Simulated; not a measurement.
Chalcopyrite CuInS2, treated with r²SCAN (plane waves, PAW).

Run with plane-wave cutoff 560 eV, 10×10×10 k mesh, Fermi–Dirac smearing 0.01 eV, no spin polarisation, scalar-relativistic PAW data made under PBE.

Shape and atoms are relaxed at each volume.

The direct gap at Γ against volume; x = 100 ln(V/21.212 Å³). One gap is withheld.

| V (Å³/atom) | x | gap (eV) |
|---|---|---|
| 20.363 | -4.08 | 0.488 |
| 20.787 | -2.02 | 0.422 |
| 21.212 | 0.00 | 0.358 |
| 21.636 | 1.98 | 0.298 |
| 22.060 | 3.92 | ? |

Q: Fit a straight line to the rows shown, give the volume deformation potential and predict the withheld gap.

A: Means of the 4 rows: x̄ = -1.030, ȳ = 0.3915 eV. Σ(x − x̄)(y − ȳ) = -0.6405 and Σ(x − x̄)² = 20.404, so the slope is -0.0314 eV per unit of x, and dE_g/d ln V = -3.1 eV. At x = 3.92: 0.3915 + (-0.0314) × (3.92 − (-1.030)) = 0.236 eV. The run gives 0.241 eV, 0.005 eV above the line, as the curve bends the same way over all rows.

Measured, for comparison: band gap 1.55 eV (temperature not stated, no zero-point or thermal correction, direct or pseudo-direct at Γ; as tabulated in Ghosh et al. (2024), arXiv:2401.16805).

Spin–orbit coupling is not included.

The program is a first-principles code.
